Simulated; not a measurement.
**CH4O: vertical energies of changing the electron count in Python**

What does it cost to change the electron count of CH4O? A script is to give vertical energies of changing the electron count; the system is CH4O. SMILES: CO.

All numbers are computed with an electronic-structure code, driven from Python. Level of theory: PBE0/cc-pVDZ.

**The experiment to reproduce.**

From NIST CCCBDB values in ase.data.cccbdb_ip, for the gas of CH4O: ionisation energy 10.96 eV (vertical).

The runs below are set against these values where they give the same quantity.

## (1) The structure

Bond lengths: C1–O2 1.416 Å, C1–H3 1.093 Å, C1–H4 1.093 Å, C1–H5 1.093 Å, O2–H6 0.972 Å. Angles: C1–O2–H6 107.1°, O2–C1–H3 109.5°, O2–C1–H4 109.0°, O2–C1–H5 109.5°, H3–C1–H4 109.4°, H3–C1–H5 110.1°, H4–C1–H5 109.4°.

The script holds or builds the structure itself.

## (2) The code

Contents of run_ip.py:

```python
'''Vertical ionisation energy of CH4O.'''

import dft


def total_energy(molecule, charge=0, unpaired=0):
    calc = (
        molecule.calculation()
        .basis(gaussian='cc-pVDZ')
        .functional('PBE0')
    )
    if charge:
        calc = calc.charge(charge)
    if unpaired:
        calc = calc.spin('collinear', total=unpaired)
    return calc.run().report['free_energy_ev']

system = (
    dft.Crystal.molecule()
    .atom('C', [-0.3711, -0.0022, 0.0094])
    .atom('O', [0.9129, -0.4394, -0.3964])
    .atom('H', [-0.4676, -0.1082, 1.0927])
    .atom('H', [-1.128, -0.617, -0.4834])
    .atom('H', [-0.5092, 1.0427, -0.279])
    .atom('H', [1.563, 0.1242, 0.0567])
)

# delta-SCF style differences, no relaxation
parent = total_energy(system, 0, 0)
cation = total_energy(system, 1, 1)
print(f'E(N)   = {parent:.5f} eV')
print(f'E(N-1) = {cation:.5f} eV  (1 unpaired)')
print(f'vertical ionisation energy {cation - parent:.3f} eV')
```

## (3) Launch

The run is started by

```bash
python run_ip.py
```

The program printed:

```text
E(N)   = -3145.33528 eV
E(N-1) = -3134.82632 eV  (1 unpaired)
vertical ionisation energy 10.509 eV
```

Wall time 2.4 s (1 thread of Arm Neoverse V1, shared host); peak memory 0.16 GiB.

## (4) What each run gave

The 2 runs, in the order started:

| run | system | unpaired or total moment | energy (eV) | <S²> | SCF cycles | CPU time (s) |
| --- | --- | --- | --- | --- | --- | --- |
| 1 | CH4O | not set | -3145.3353 | 0.00 | 14 | 0.63 |
| 2 | CH4O, charge +1 | 1 | -3134.8263 | 0.75 | 18 | 1.3 |

Totals carry meaning only in balanced differences at one level of theory.

## (5) Results

| quantity | value |
| --- | --- |
| vertical ionisation energy | 10.509 eV |
| runs compared | 2 |

What this shows: The ionisation energy is a difference of two total energies at the neutral geometry. Measured ionisation energy of CH4O: 10.96 eV (NIST CCCBDB values in ase.data.cccbdb_ip). This calculation gives 10.51 eV (-4.1 %). The calculated value is vertical, at the geometry of the script. At this unrelaxed geometry removing an electron costs 10.51 eV. The geometry is a force-field or estimated start, not a minimum of this method, and the basis set is short of its limit. All parts are taken at fixed geometry, without zero-point energy. At an unrelaxed start these energies can be a whole eV from those at the minimum, and a small affinity can change sign.
